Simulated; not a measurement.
# BNH (quartet): B97M-V, PBE0 over a scan of the distance B1–H3, cc-pVDZ

Aim: run BNH (quartet) with these functionals over a scan of the distance B1–H3, and hold them against the top wave-function level at the same points.

Computed with an electronic-structure code, Gaussian basis. Level: cc-pVDZ, all electrons in the functionals.

To be run: B97M-V, PBE0, at 0.951 Å; 1.061 Å; 1.206 Å; 1.319 Å; 1.460 Å; 1.653 Å; 1.898 Å; 2.188 Å; 2.645 Å; 3.232 Å; 4.040 Å.

19 further runs of the same task are left out: 2 for a known fault of the program, 1 for a mislabelled method, 14 that didn't finish, 2 set aside as unsound or not needed.

### 1 The geometry

The geometry derives from a PBE0/def2-TZVP stationary point (not a proven minimum). One bond is set to the value named and the two fragments are kept rigid.

3 atoms, charge 0, spin multiplicity 4.

Atoms are counted from 1 here; the program's logs count them from 0.

Bond lengths: B1–N2 1.503 Å, B1–H3 1.206 Å. Angles: N2–B1–H3 117.0°.

As a file:

| atom | x (Å) | y (Å) | z (Å) |
| --- | --- | --- | --- |
| B1 | 0.0000 | -0.1852 | 0.7730 |
| N2 | 0.0000 | 0.0874 | -0.7050 |
| H3 | 0.0000 | 0.7718 | 1.5065 |

No dispersion term is added; B97M-V holds VV10 nonlocal correlation.

The geometry shown and the zero of energy belong to the point 1.206 Å. The yardstick, UCCSDT(Q), and other wave-function levels (R restricted, U unrestricted, valence and pair active spaces) come from earlier runs.

### 2 B97M-V, 0.951 Å

Input file in.yaml:

```yaml
crystal:
  periodic: [false, false, false]
  atoms:
    - {symbol: B, position_ang: [0.000000, -0.177334, 0.779019]}
    - {symbol: N, position_ang: [0.000000, 0.095319, -0.698970]}
    - {symbol: H, position_ang: [0.000000, 0.577479, 1.357515]}
basis:
  gaussian: {orbitals: cc-pVDZ}
magnetization: {spin_polarized: true, initial_magnetization: 3}
hamiltonian: {xc: {name: B97M-V}}
```

Command:

```console
$ dft run in.yaml --threads 1 --pin off --events-out ev --progress --plain --max-ram 2393MiB
```

The log of the run, shortened:

```text
Functional definition: B97M-V
  name "B97M-V"
  cite "Mardirossian & Head-Gordon, J. Chem. Phys. 142, 074111 (2015) doi:10.1063/1.4907719"
  cite "Becke, J. Chem. Phys. 107, 8554 (1997) doi:10.1063/1.475007"
  cite "Vydrov & Van Voorhis, J. Chem. Phys. 133, 244103 (2010) doi:10.1063/1.3521275"
  # Of w^i u^j: cxij and so on, Table III.
[...]
  gx(w, u) = cx00 + cx01*u + cx02*u^2 + (cx10 + cx11*u)*w
  gss(w, u) = css00 + css02*u^2 + css10*w + (css32*w^3 + css42*w^4)*u^2
  gos(w, u) = cos00 + cos01*u + cos03*u^3 + cos10*w + cos32*w^3*u^2
[...]
      + integral(e_c_pw_mod_opposite_spin*gos(b97_w_opposite, b97_u_opposite)) + vv10(b, c)
410 factors; their error is unknown
[...]
mean field -2175.04469483 eV, -79.9314182368 hartree, gradient 5.8e-5 eV, S^2 3.756118; 1 other end points of the search recorded, 0 dependent functions left out
reference -2175.04473012 eV, -79.9314195337 hartree; 8, 5 occupied and 25, 28 virtual orbitals, 410 factors
Total energy: -2175.04473012 eV, -79.9314195337 hartree
```

Run time: 1.9 s. Hardware: 1 thread of Arm Neoverse V1, shared host.

From the report: ⟨S²⟩ of the determinant 3.756 (pure quartet: 3.75).

### 3 B97M-V, 1.061 Å

Input file in.yaml:

```yaml
crystal:
  periodic: [false, false, false]
  atoms:
    - {symbol: B, position_ang: [0.000000, -0.180742, 0.776407]}
    - {symbol: N, position_ang: [0.000000, 0.091911, -0.701582]}
    - {symbol: H, position_ang: [0.000000, 0.661379, 1.421817]}
basis:
  gaussian: {orbitals: cc-pVDZ}
magnetization: {spin_polarized: true, initial_magnetization: 3}
hamiltonian: {xc: {name: B97M-V}}
```

Launched as before.

The log of the run, shortened:

```text
Functional definition: B97M-V
  name "B97M-V"
  cite "Mardirossian & Head-Gordon, J. Chem. Phys. 142, 074111 (2015) doi:10.1063/1.4907719"
  cite "Becke, J. Chem. Phys. 107, 8554 (1997) doi:10.1063/1.475007"
  cite "Vydrov & Van Voorhis, J. Chem. Phys. 133, 244103 (2010) doi:10.1063/1.3521275"
  # Of w^i u^j: cxij and so on, Table III.
[...]
  gx(w, u) = cx00 + cx01*u + cx02*u^2 + (cx10 + cx11*u)*w
[...]
  gos(w, u) = cos00 + cos01*u + cos03*u^3 + cos10*w + cos32*w^3*u^2
[...]
      + integral(e_c_pw_mod_opposite_spin*gos(b97_w_opposite, b97_u_opposite)) + vv10(b, c)
410 factors; their error is unknown
[...]
mean field -2175.95053606 eV, -79.9647072879 hartree, gradient 3.3e-5 eV, S^2 3.756119; 1 other end points of the search recorded, 0 dependent functions left out
reference -2175.95057130 eV, -79.9647085831 hartree; 8, 5 occupied and 25, 28 virtual orbitals, 410 factors
Total energy: -2175.95057130 eV, -79.9647085831 hartree
```

Wall time 2.2 s (1 thread of Arm Neoverse V1, shared host).

From the report: ⟨S²⟩ of the determinant 3.756 (pure quartet: 3.75).

### 4 B97M-V, 1.206 Å

Input file in.yaml:

```yaml
crystal:
  periodic: [false, false, false]
  atoms:
    - {symbol: B, position_ang: [0.000000, -0.185227, 0.772970]}
    - {symbol: N, position_ang: [0.000000, 0.087426, -0.705019]}
    - {symbol: H, position_ang: [0.000000, 0.771807, 1.506451]}
basis:
  gaussian: {orbitals: cc-pVDZ}
magnetization: {spin_polarized: true, initial_magnetization: 3}
hamiltonian: {xc: {name: B97M-V}}
```

Launched as before.

The log of the run, shortened:

```text
Functional definition: B97M-V
  name "B97M-V"
  cite "Mardirossian & Head-Gordon, J. Chem. Phys. 142, 074111 (2015) doi:10.1063/1.4907719"
  cite "Becke, J. Chem. Phys. 107, 8554 (1997) doi:10.1063/1.475007"
  cite "Vydrov & Van Voorhis, J. Chem. Phys. 133, 244103 (2010) doi:10.1063/1.3521275"
  # Of w^i u^j: cxij and so on, Table III.
[...]
  gx(w, u) = cx00 + cx01*u + cx02*u^2 + (cx10 + cx11*u)*w
[...]
  gos(w, u) = cos00 + cos01*u + cos03*u^3 + cos10*w + cos32*w^3*u^2
[...]
      + integral(e_c_pw_mod_opposite_spin*gos(b97_w_opposite, b97_u_opposite)) + vv10(b, c)
410 factors; their error is unknown
[...]
mean field -2176.30669317 eV, -79.9777958204 hartree, gradient 3.5e-5 eV, S^2 3.756102; 1 other end points of the search recorded, 0 dependent functions left out
reference -2176.30672827 eV, -79.9777971102 hartree; 8, 5 occupied and 25, 28 virtual orbitals, 410 factors
Total energy: -2176.30672827 eV, -79.9777971102 hartree
```

Run time: 2.3 s. Hardware: 1 thread of Arm Neoverse V1, shared host.

From the report: ⟨S²⟩ of the determinant 3.756 (pure quartet: 3.75).

### 5 B97M-V, 1.319 Å

Input file in.yaml:

```yaml
crystal:
  periodic: [false, false, false]
  atoms:
    - {symbol: B, position_ang: [0.000000, -0.188734, 0.770282]}
    - {symbol: N, position_ang: [0.000000, 0.083919, -0.707707]}
    - {symbol: H, position_ang: [0.000000, 0.858162, 1.572634]}
basis:
  gaussian: {orbitals: cc-pVDZ}
magnetization: {spin_polarized: true, initial_magnetization: 3}
hamiltonian: {xc: {name: B97M-V}}
```

The command is unchanged.

The log of the run, shortened:

```text
Functional definition: B97M-V
  name "B97M-V"
  cite "Mardirossian & Head-Gordon, J. Chem. Phys. 142, 074111 (2015) doi:10.1063/1.4907719"
  cite "Becke, J. Chem. Phys. 107, 8554 (1997) doi:10.1063/1.475007"
  cite "Vydrov & Van Voorhis, J. Chem. Phys. 133, 244103 (2010) doi:10.1063/1.3521275"
  # Of w^i u^j: cxij and so on, Table III.
[...]
  gx(w, u) = cx00 + cx01*u + cx02*u^2 + (cx10 + cx11*u)*w
[...]
  gos(w, u) = cos00 + cos01*u + cos03*u^3 + cos10*w + cos32*w^3*u^2
[...]
      + integral(e_c_pw_mod_opposite_spin*gos(b97_w_opposite, b97_u_opposite)) + vv10(b, c)
410 factors; their error is unknown
[...]
mean field -2176.23249657 eV, -79.9750691456 hartree, gradient 5.2e-5 eV, S^2 3.756160; 1 other end points of the search recorded, 0 dependent functions left out
reference -2176.23253165 eV, -79.9750704349 hartree; 8, 5 occupied and 25, 28 virtual orbitals, 410 factors
Total energy: -2176.23253165 eV, -79.9750704349 hartree
```

Run time: 2.5 s. Hardware: 1 thread of Arm Neoverse V1, shared host.

From the report: ⟨S²⟩ of the determinant 3.756 (pure quartet: 3.75).

From 1.206 Å: +1.7 kcal/mol.

### 6 B97M-V, 1.460 Å

Input file in.yaml:

```yaml
crystal:
  periodic: [false, false, false]
  atoms:
    - {symbol: B, position_ang: [0.000000, -0.193102, 0.766934]}
    - {symbol: N, position_ang: [0.000000, 0.079551, -0.711055]}
    - {symbol: H, position_ang: [0.000000, 0.965707, 1.655058]}
basis:
  gaussian: {orbitals: cc-pVDZ}
magnetization: {spin_polarized: true, initial_magnetization: 3}
hamiltonian: {xc: {name: B97M-V}}
```

The command is unchanged.

The log of the run, shortened:

```text
Functional definition: B97M-V
  name "B97M-V"
  cite "Mardirossian & Head-Gordon, J. Chem. Phys. 142, 074111 (2015) doi:10.1063/1.4907719"
  cite "Becke, J. Chem. Phys. 107, 8554 (1997) doi:10.1063/1.475007"
  cite "Vydrov & Van Voorhis, J. Chem. Phys. 133, 244103 (2010) doi:10.1063/1.3521275"
  # Of w^i u^j: cxij and so on, Table III.
[...]
  gx(w, u) = cx00 + cx01*u + cx02*u^2 + (cx10 + cx11*u)*w
[...]
  gos(w, u) = cos00 + cos01*u + cos03*u^3 + cos10*w + cos32*w^3*u^2
[...]
      + integral(e_c_pw_mod_opposite_spin*gos(b97_w_opposite, b97_u_opposite)) + vv10(b, c)
410 factors; their error is unknown
[...]
mean field -2175.93534039 eV, -79.9641488574 hartree, gradient 2.0e-5 eV, S^2 3.756494; 1 other end points of the search recorded, 0 dependent functions left out
reference -2175.93537567 eV, -79.9641501541 hartree; 8, 5 occupied and 25, 28 virtual orbitals, 410 factors
Total energy: -2175.93537567 eV, -79.9641501541 hartree
```

Wall time 2.3 s (1 thread of Arm Neoverse V1, shared host).

From the report: ⟨S²⟩ of the determinant 3.756 (pure quartet: 3.75).

From 1.206 Å: +8.6 kcal/mol.

### 7 B97M-V, 1.653 Å

Input file in.yaml:

```yaml
crystal:
  periodic: [false, false, false]
  atoms:
    - {symbol: B, position_ang: [0.000000, -0.199080, 0.762352]}
    - {symbol: N, position_ang: [0.000000, 0.073573, -0.715637]}
    - {symbol: H, position_ang: [0.000000, 1.112913, 1.767878]}
basis:
  gaussian: {orbitals: cc-pVDZ}
magnetization: {spin_polarized: true, initial_magnetization: 3}
hamiltonian: {xc: {name: B97M-V}}
```

Launched as before.

The log of the run, shortened:

```text
Functional definition: B97M-V
  name "B97M-V"
  cite "Mardirossian & Head-Gordon, J. Chem. Phys. 142, 074111 (2015) doi:10.1063/1.4907719"
  cite "Becke, J. Chem. Phys. 107, 8554 (1997) doi:10.1063/1.475007"
  cite "Vydrov & Van Voorhis, J. Chem. Phys. 133, 244103 (2010) doi:10.1063/1.3521275"
  # Of w^i u^j: cxij and so on, Table III.
[...]
  gx(w, u) = cx00 + cx01*u + cx02*u^2 + (cx10 + cx11*u)*w
[...]
  gos(w, u) = cos00 + cos01*u + cos03*u^3 + cos10*w + cos32*w^3*u^2
[...]
      + integral(e_c_pw_mod_opposite_spin*gos(b97_w_opposite, b97_u_opposite)) + vv10(b, c)
410 factors; their error is unknown
[...]
mean field -2175.39599764 eV, -79.9443283770 hartree, gradient 5.2e-5 eV, S^2 3.758099; 1 other end points of the search recorded, 0 dependent functions left out
reference -2175.39603335 eV, -79.9443296891 hartree; 8, 5 occupied and 25, 28 virtual orbitals, 410 factors
Total energy: -2175.39603335 eV, -79.9443296891 hartree
```

Wall time 2.4 s (1 thread of Arm Neoverse V1, shared host).

From the report: ⟨S²⟩ of the determinant 3.758 (pure quartet: 3.75).

From 1.206 Å: +21.0 kcal/mol.

### 8 B97M-V, 1.898 Å

Input file in.yaml:

```yaml
crystal:
  periodic: [false, false, false]
  atoms:
    - {symbol: B, position_ang: [0.000000, -0.206670, 0.756536]}
    - {symbol: N, position_ang: [0.000000, 0.065983, -0.721453]}
    - {symbol: H, position_ang: [0.000000, 1.299781, 1.911096]}
basis:
  gaussian: {orbitals: cc-pVDZ}
magnetization: {spin_polarized: true, initial_magnetization: 3}
hamiltonian: {xc: {name: B97M-V}}
```

The command is unchanged.

The log of the run, shortened:

```text
Functional definition: B97M-V
  name "B97M-V"
  cite "Mardirossian & Head-Gordon, J. Chem. Phys. 142, 074111 (2015) doi:10.1063/1.4907719"
  cite "Becke, J. Chem. Phys. 107, 8554 (1997) doi:10.1063/1.475007"
  cite "Vydrov & Van Voorhis, J. Chem. Phys. 133, 244103 (2010) doi:10.1063/1.3521275"
  # Of w^i u^j: cxij and so on, Table III.
[...]
  gx(w, u) = cx00 + cx01*u + cx02*u^2 + (cx10 + cx11*u)*w
[...]
  gos(w, u) = cos00 + cos01*u + cos03*u^3 + cos10*w + cos32*w^3*u^2
[...]
      + integral(e_c_pw_mod_opposite_spin*gos(b97_w_opposite, b97_u_opposite)) + vv10(b, c)
410 factors; their error is unknown
[...]
mean field -2174.74853211 eV, -79.9205344575 hartree, gradient 2.7e-5 eV, S^2 3.768233; 7 other end points of the search recorded, 0 dependent functions left out
reference -2174.74856835 eV, -79.9205357893 hartree; 8, 5 occupied and 25, 28 virtual orbitals, 410 factors
Total energy: -2174.74856835 eV, -79.9205357893 hartree
```

Run time: 6 s. Hardware: 1 thread of Arm Neoverse V1, shared host.

From the report: ⟨S²⟩ of the determinant 3.768 (pure quartet: 3.75).

From 1.206 Å: +35.9 kcal/mol.

### 9 B97M-V, 2.188 Å

Input file in.yaml:

```yaml
crystal:
  periodic: [false, false, false]
  atoms:
    - {symbol: B, position_ang: [0.000000, -0.215653, 0.749651]}
    - {symbol: N, position_ang: [0.000000, 0.057000, -0.728338]}
    - {symbol: H, position_ang: [0.000000, 1.520972, 2.080619]}
basis:
  gaussian: {orbitals: cc-pVDZ}
magnetization: {spin_polarized: true, initial_magnetization: 3}
hamiltonian: {xc: {name: B97M-V}}
```

Same command.

The log of the run, shortened:

```text
Functional definition: B97M-V
  name "B97M-V"
  cite "Mardirossian & Head-Gordon, J. Chem. Phys. 142, 074111 (2015) doi:10.1063/1.4907719"
  cite "Becke, J. Chem. Phys. 107, 8554 (1997) doi:10.1063/1.475007"
  cite "Vydrov & Van Voorhis, J. Chem. Phys. 133, 244103 (2010) doi:10.1063/1.3521275"
  # Of w^i u^j: cxij and so on, Table III.
[...]
  gx(w, u) = cx00 + cx01*u + cx02*u^2 + (cx10 + cx11*u)*w
[...]
  gos(w, u) = cos00 + cos01*u + cos03*u^3 + cos10*w + cos32*w^3*u^2
[...]
      + integral(e_c_pw_mod_opposite_spin*gos(b97_w_opposite, b97_u_opposite)) + vv10(b, c)
410 factors; their error is unknown
[...]
mean field -2174.28143014 eV, -79.9033687768 hartree, gradient 9.9e-6 eV, S^2 3.790414; 7 other end points of the search recorded, 0 dependent functions left out
reference -2174.28146738 eV, -79.9033701451 hartree; 8, 5 occupied and 25, 28 virtual orbitals, 410 factors
Total energy: -2174.28146738 eV, -79.9033701451 hartree
```

It took 8 s on 1 thread of Arm Neoverse V1, shared host.

From the report: ⟨S²⟩ of the determinant 3.790 (pure quartet: 3.75).

From 1.206 Å: +46.7 kcal/mol.

### 10 B97M-V, 2.645 Å

Input file in.yaml:

```yaml
crystal:
  periodic: [false, false, false]
  atoms:
    - {symbol: B, position_ang: [0.000000, -0.229810, 0.738801]}
    - {symbol: N, position_ang: [0.000000, 0.042843, -0.739188]}
    - {symbol: H, position_ang: [0.000000, 1.869539, 2.347764]}
basis:
  gaussian: {orbitals: cc-pVDZ}
magnetization: {spin_polarized: true, initial_magnetization: 3}
hamiltonian: {xc: {name: B97M-V}}
```

The command is unchanged.

The log of the run, shortened:

```text
Functional definition: B97M-V
  name "B97M-V"
  cite "Mardirossian & Head-Gordon, J. Chem. Phys. 142, 074111 (2015) doi:10.1063/1.4907719"
  cite "Becke, J. Chem. Phys. 107, 8554 (1997) doi:10.1063/1.475007"
  cite "Vydrov & Van Voorhis, J. Chem. Phys. 133, 244103 (2010) doi:10.1063/1.3521275"
  # Of w^i u^j: cxij and so on, Table III.
[...]
  gx(w, u) = cx00 + cx01*u + cx02*u^2 + (cx10 + cx11*u)*w
[...]
  gos(w, u) = cos00 + cos01*u + cos03*u^3 + cos10*w + cos32*w^3*u^2
[...]
      + integral(e_c_pw_mod_opposite_spin*gos(b97_w_opposite, b97_u_opposite)) + vv10(b, c)
410 factors; their error is unknown
[...]
mean field -2174.11656848 eV, -79.8973102224 hartree, gradient 2.8e-6 eV, S^2 3.761272; 7 other end points of the search recorded, 0 dependent functions left out
reference -2174.11660871 eV, -79.8973117011 hartree; 8, 5 occupied and 25, 28 virtual orbitals, 410 factors
Total energy: -2174.11660871 eV, -79.8973117011 hartree
```

It took 15 s on 1 thread of Arm Neoverse V1, shared host.

From the report: ⟨S²⟩ of the determinant 3.761 (pure quartet: 3.75).

From 1.206 Å: +50.5 kcal/mol.

### 11 B97M-V, 3.232 Å

Input file in.yaml:

```yaml
crystal:
  periodic: [false, false, false]
  atoms:
    - {symbol: B, position_ang: [0.000000, -0.247993, 0.724865]}
    - {symbol: N, position_ang: [0.000000, 0.024660, -0.753124]}
    - {symbol: H, position_ang: [0.000000, 2.317259, 2.690902]}
basis:
  gaussian: {orbitals: cc-pVDZ}
magnetization: {spin_polarized: true, initial_magnetization: 3}
hamiltonian: {xc: {name: B97M-V}}
```

The command is unchanged.

The log of the run, shortened:

```text
Functional definition: B97M-V
  name "B97M-V"
  cite "Mardirossian & Head-Gordon, J. Chem. Phys. 142, 074111 (2015) doi:10.1063/1.4907719"
  cite "Becke, J. Chem. Phys. 107, 8554 (1997) doi:10.1063/1.475007"
  cite "Vydrov & Van Voorhis, J. Chem. Phys. 133, 244103 (2010) doi:10.1063/1.3521275"
  # Of w^i u^j: cxij and so on, Table III.
[...]
  gx(w, u) = cx00 + cx01*u + cx02*u^2 + (cx10 + cx11*u)*w
[...]
  gos(w, u) = cos00 + cos01*u + cos03*u^3 + cos10*w + cos32*w^3*u^2
[...]
      + integral(e_c_pw_mod_opposite_spin*gos(b97_w_opposite, b97_u_opposite)) + vv10(b, c)
410 factors; their error is unknown
[...]
mean field -2174.17342261 eV, -79.8993995731 hartree, gradient 3.9e-6 eV, S^2 3.755301; 6 other end points of the search recorded, 0 dependent functions left out
reference -2174.17346531 eV, -79.8994011425 hartree; 8, 5 occupied and 25, 28 virtual orbitals, 410 factors
Total energy: -2174.17346531 eV, -79.8994011425 hartree
```

It took 16 s on 1 thread of Arm Neoverse V1, shared host.

From the report: ⟨S²⟩ of the determinant 3.755 (pure quartet: 3.75).

From 1.206 Å: +49.2 kcal/mol.

### 12 B97M-V, 4.040 Å

Input file in.yaml:

```yaml
crystal:
  periodic: [false, false, false]
  atoms:
    - {symbol: B, position_ang: [0.000000, -0.273023, 0.705682]}
    - {symbol: N, position_ang: [0.000000, -0.000370, -0.772307]}
    - {symbol: H, position_ang: [0.000000, 2.933543, 3.163228]}
basis:
  gaussian: {orbitals: cc-pVDZ}
magnetization: {spin_polarized: true, initial_magnetization: 3}
hamiltonian: {xc: {name: B97M-V}}
```

Same command.

The log of the run, shortened:

```text
Functional definition: B97M-V
  name "B97M-V"
  cite "Mardirossian & Head-Gordon, J. Chem. Phys. 142, 074111 (2015) doi:10.1063/1.4907719"
  cite "Becke, J. Chem. Phys. 107, 8554 (1997) doi:10.1063/1.475007"
  cite "Vydrov & Van Voorhis, J. Chem. Phys. 133, 244103 (2010) doi:10.1063/1.3521275"
  # Of w^i u^j: cxij and so on, Table III.
[...]
  gx(w, u) = cx00 + cx01*u + cx02*u^2 + (cx10 + cx11*u)*w
[...]
  gos(w, u) = cos00 + cos01*u + cos03*u^3 + cos10*w + cos32*w^3*u^2
[...]
      + integral(e_c_pw_mod_opposite_spin*gos(b97_w_opposite, b97_u_opposite)) + vv10(b, c)
410 factors; their error is unknown
[...]
mean field -2174.18099863 eV, -79.8996779867 hartree, gradient 1.6e-6 eV, S^2 3.755340; 6 other end points of the search recorded, 0 dependent functions left out
reference -2174.18104425 eV, -79.8996796634 hartree; 8, 5 occupied and 25, 28 virtual orbitals, 410 factors
Total energy: -2174.18104425 eV, -79.8996796634 hartree
```

Run time: 21 s. Hardware: 1 thread of Arm Neoverse V1, shared host.

From the report: ⟨S²⟩ of the determinant 3.755 (pure quartet: 3.75).

From 1.206 Å: +49.0 kcal/mol.

### 13 PBE0, 0.951 Å

Input file in.yaml:

```yaml
crystal:
  periodic: [false, false, false]
  atoms:
    - {symbol: B, position_ang: [0.000000, -0.177334, 0.779019]}
    - {symbol: N, position_ang: [0.000000, 0.095319, -0.698970]}
    - {symbol: H, position_ang: [0.000000, 0.577479, 1.357515]}
basis:
  gaussian: {orbitals: cc-pVDZ}
magnetization: {spin_polarized: true, initial_magnetization: 3}
hamiltonian: {xc: {name: PBE0}}
output: {orbitals: {seedname: orbitals}}
```

Same command.

The log of the run, shortened:

```text
Functional definition: PBE0
  name "PBE0"
  cite "Adamo & Barone, J. Chem. Phys. 110, 6158 (1999) doi:10.1063/1.478522"
  cite "Perdew, Burke & Ernzerhof, Phys. Rev. Lett. 77, 3865 (1996) doi:10.1103/PhysRevLett.77.3865"
  parent pbe
[...]
311 factors; integrals over basis functions are off by at most 9.2e-4 eV
[...]
mean field -2172.40793795 eV, -79.8345192086 hartree, gradient 4.8e-5 eV, S^2 3.753946; 1 other end points of the search recorded, 0 dependent functions left out
reference -2172.40795565 eV, -79.8345198592 hartree; 8, 5 occupied and 25, 28 virtual orbitals, 311 factors
Total energy: -2172.40795565 eV, -79.8345198592 hartree
```

Wall time 0.57 s (1 thread of Arm Neoverse V1, shared host).

From the report: ⟨S²⟩ of the determinant 3.754 (pure quartet: 3.75).

(Continued in part 2 of 3.)
